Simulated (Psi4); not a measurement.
**HF/aug-cc-pVDZ run of CH2ClF (SMILES FCCl)**

Aim: the vertical ionisation energy of CH2ClF at HF/aug-cc-pVDZ, from 2 runs. 

Program for the calculation: Psi4 1.11.

**Measured values to compare with.**

From NIST CCCBDB, for the gas: dipole moment 1.82 D.

The runs below are set against these values where they give the same quantity.

### 1 Starting point

The species is CH2ClF (5 atoms), meant as a singlet with charge 0. SMILES: `FCCl`. The coordinates come from a PBE0-D4/def2-TZVP relaxation.

Bond lengths: F1–C2 1.355 Å, C2–Cl3 1.766 Å, C2–H4 1.089 Å, C2–H5 1.089 Å. Angles: F1–C2–Cl3 110.5°, F1–C2–H4 109.3°, F1–C2–H5 109.3°, Cl3–C2–H4 107.8°, Cl3–C2–H5 107.8°, H4–C2–H5 112.3°.

### 2 A single-point energy at HF/aug-cc-pVDZ

Contents of calc.inp:

```
memory 2.2 GB

molecule {
  F     -0.970450     0.560520     0.766500
  C      0.083560     0.089320     0.058070
  Cl    -0.422970    -1.232890    -0.998060
  H      0.832130    -0.302600     0.745580
  H      0.477720     0.885670    -0.572080
  symmetry c1
  no_reorient
  no_com
}

set basis aug-cc-pVDZ
set puream true
set e_convergence 1e-09
set d_convergence 1e-08
set scf_type pk

e_tot, wfn = energy('hf', return_wfn=True)
oeprop(wfn, 'QUADRUPOLE', 'WIBERG_LOWDIN_INDICES', 'MULLIKEN_CHARGES')
```

The run is started by

```sh
$ psi4 calc.inp calc.out -n 1
```

calc.out, cut to the lines that bear on the results:

```text
[...]
  Running in c1 symmetry.
[...]
  Nuclear repulsion =  101.669889195457586
[...]
  Multiplicity = 1
[...]
  Nalpha       = 17
  Nbeta        = 17
[...]
    Number of basis functions: 91
[...]
   @RHF iter   1:  -597.94702593836962   -3.98115e-01   2.84385e-03 ADIIS/DIIS
[...]
   @RHF iter  11:  -597.98286641701679   -5.00222e-12   5.77186e-09 DIIS
[...]
    Orbital Energies [Eh]
    ---------------------
    Doubly Occupied:
       1A   -104.843967     2A    -26.330820     3A    -11.396791
       4A    -10.571115     5A     -8.038805     6A     -8.035455
       7A     -8.035304     8A     -1.643682     9A     -1.151163
      10A     -0.935109    11A     -0.752020    12A     -0.737357
      13A     -0.702186    14A     -0.588351    15A     -0.545056
      16A     -0.471160    17A     -0.454535
[...]
  @RHF Final Energy:  -597.98286641701679
   => Energetics <=
    Nuclear Repulsion Energy =            101.6698891954575856
    One-Electron Energy =               -1028.8397627882959569
    Two-Electron Energy =                 329.1870071758215204
    Total Energy =                       -597.9828664170167940
[...]
 Multipole Moments:
 ------------------------------------------------------------------------------------
     Multipole            Electronic (a.u.)      Nuclear  (a.u.)        Total (a.u.)
 ------------------------------------------------------------------------------------
 L = 1.  Multiply by 2.5417464519 to convert [e a0] to [Debye]
 Dipole X            :         27.4222846          -26.6703284            0.7519561
 Dipole Y            :         28.2419540          -27.9593673            0.2825867
 Dipole Z            :         18.0930411          -18.0404594            0.0525816
 Magnitude           :                                                    0.8050205
 L = 2.  Multiply by 1.3450342976 to convert [e a0^2] to [Debye ang]
 Quadrupole XX       :        -63.3080585           44.5664275          -18.7416309
 Quadrupole XY       :        -14.4255730           14.9468873            0.5213143
[...]
  Mulliken Charges: (a.u.)
   Center  Symbol    Alpha    Beta     Spin     Total
       1     F     4.75911  4.75911  0.00000 -0.51821
       2     C     2.67569  2.67569  0.00000  0.64863
       3    CL     8.58098  8.58098  0.00000 -0.16196
       4     H     0.49211  0.49211  0.00000  0.01577
       5     H     0.49211  0.49211  0.00000  0.01577
   Total alpha = 17.00000, Total beta = 17.00000, Total charge =  0.00000
  Wiberg Bond Indices using Orthogonal Lowdin Orbitals:
[...]
```

Wall time 3.6 s (1 thread of Intel Xeon 6975P-C (Granite Rapids), shared host); peak memory 0.4 GiB.

### 3 The doublet cation: energy and gradient at UHF/aug-cc-pVDZ

Contents of calc.inp:

```
memory 2200 mb

molecule mol {
  1 2
  F     -0.970450     0.560520     0.766500
  C      0.083560     0.089320     0.058070
  Cl    -0.422970    -1.232890    -0.998060
  H      0.832130    -0.302600     0.745580
  H      0.477720     0.885670    -0.572080
  symmetry c1
  no_reorient
  no_com
}

set globals {
  basis         aug-cc-pVDZ
  reference     uhf
  puream        true
  e_convergence 1e-09
  d_convergence 1e-08
  scf_type      pk
  maxiter       100
}

result, w = gradient("hf", return_wfn=True)
print_variables()
```

The run is started by

```sh
$ psi4 -i calc.inp -o calc.out -n 1
```

calc.out, cut to the lines that bear on the results:

```text
[...]
  Running in c1 symmetry.
[...]
  Nuclear repulsion =  101.669889195457586
[...]
  Multiplicity = 2
[...]
  Nalpha       = 17
  Nbeta        = 16
[...]
    Number of basis functions: 91
[...]
   @UHF iter   1:  -597.48336047502801    6.55508e-02   3.80671e-03 ADIIS/DIIS
[...]
   @UHF iter  15:  -597.58310849809322   -1.10276e-11   7.45377e-09 DIIS
[...]
   @S^2 Observed:                7.598450265E-01
[...]
  @UHF Final Energy:  -597.58310849809322
   => Energetics <=
    Nuclear Repulsion Energy =            101.6698891954575856
    One-Electron Energy =               -1018.2268260959159534
    Two-Electron Energy =                 318.9738284023652000
    Total Energy =                       -597.5831084980932246
  UHF NO Occupations:
  HONO-2 :   15  A 1.9994565
  HONO-1 :   16  A 1.9963089
[...]
 Multipole Moments:
 ------------------------------------------------------------------------------------
     Multipole            Electronic (a.u.)      Nuclear  (a.u.)        Total (a.u.)
 ------------------------------------------------------------------------------------
 L = 1.  Multiply by 2.5417464519 to convert [e a0] to [Debye]
 Dipole X            :         26.8603939          -26.6703284            0.1900655
 Dipole Y            :         26.6316981          -27.9593673           -1.3276692
 Dipole Z            :         16.7920352          -18.0404594           -1.2484242
 Magnitude           :                                                    1.8323191
[...]
  -Total Gradient:
     Atom            X                  Y                   Z
    ------   -----------------  -----------------  -----------------
       1       -0.021018062661     0.018132225772     0.022005452683
       2        0.017105475436    -0.045123720976    -0.045295697732
       3        0.006492727859     0.014213697275     0.011071665829
       4       -0.001758157982     0.007958950413     0.004368538266
       5       -0.000821982651     0.004818847510     0.007850040956
[...]
```

Run time: 9.6 s. Hardware: 1 thread of Intel Xeon 6975P-C (Granite Rapids), shared host; peak memory 0.4 GiB.

### 4 Outcome

At HF/aug-cc-pVDZ:

| quantity | value |
| --- | --- |
| singlet CH2ClF: total energy | -597.98287 Eh |
| singlet CH2ClF: dipole moment | 2.05 D |
| singlet CH2ClF: HOMO energy | -12.37 eV |
| singlet CH2ClF: LUMO energy | 0.94 eV |
| singlet CH2ClF: HOMO–LUMO gap | 13.30 eV |
| doublet cation: total energy | -597.58311 Eh |
| doublet cation: HOMO energy (highest over α and β) | -21.73 eV |
| doublet cation: LUMO energy (lowest over α and β) | -9.47 eV |
| doublet cation: ⟨S²⟩ | 0.760 |
| doublet cation: largest force on an atom | 3.403 eV/Å |
| vertical ionisation energy (to the doublet cation) | 10.878 eV |

What this shows: Removing an electron at fixed nuclei costs 10.88 eV (1050 kJ/mol). The negative HOMO energy of the first species, 12.37 eV, lies 1.49 eV above that difference. Mulliken charges (singlet CH2ClF) run from -0.52 on F1 to +0.65 on C2; in a basis this large or diffuse they mean little. At HF/aug-cc-pVDZ: The measured dipole moment is 1.82 D (NIST CCCBDB); the computed value is 0.23 D (12 %) too high.
